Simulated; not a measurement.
Sn$_{2}$S$_{3}$ in space group Pnma (No. 62; Pearson symbol oP20), r²SCAN in a plane-wave PAW code, all energies at zero smearing, with the estimated change up to a 700 eV cutoff added, with one set of potentials and settings (totals compare only within such a set). Cell of 20 atoms (8 Sn, 12 S): -59188.752 eV.

```tsv
element	reference phase	E (eV/atom)
Sn	Fd-3m, 2 atoms in the cell	-6038.6401
S	P2/c, 32 atoms in the cell	-905.8156
```

Formation energy per atom, worked out: (-59188.752 − 8×(-6038.6401) − 12×(-905.8156))/20 = -0.492 eV/atom (-47 kJ per mol of atoms), at 0 K, without zero-point energy or fitted corrections.

Measured, for comparison: ΔH_f (eV/atom) -0.55 [room temperature; 298 K; as given in Amanda Wang, Ryan Kingsbury, Matthew McDermott et al., Scientific Reports (2021), doi:10.1038/s41598-021-94550-5] against -0.49. The calculation is for a static lattice.

The workflow started from a Materials Project entry (that database holds measured and hypothetical structures alike); the Crystallography Open Database files this formula in space group No. 62, but the cells were not matched. Its standing as an ambient phase is unchecked. The cell was relaxed with r²SCAN under the symmetry of its start; whether a distortion lowers the energy is not shown. A crystal of weakly bound chains computed without a dispersion correction: the cell and the soft elastic constants depend strongly on that. The references are the lowest solids computed at this level, not always the standard phases. Spin–orbit coupling is left out wherever it is not named.

Potentials: the later of the program's two PAW sets.
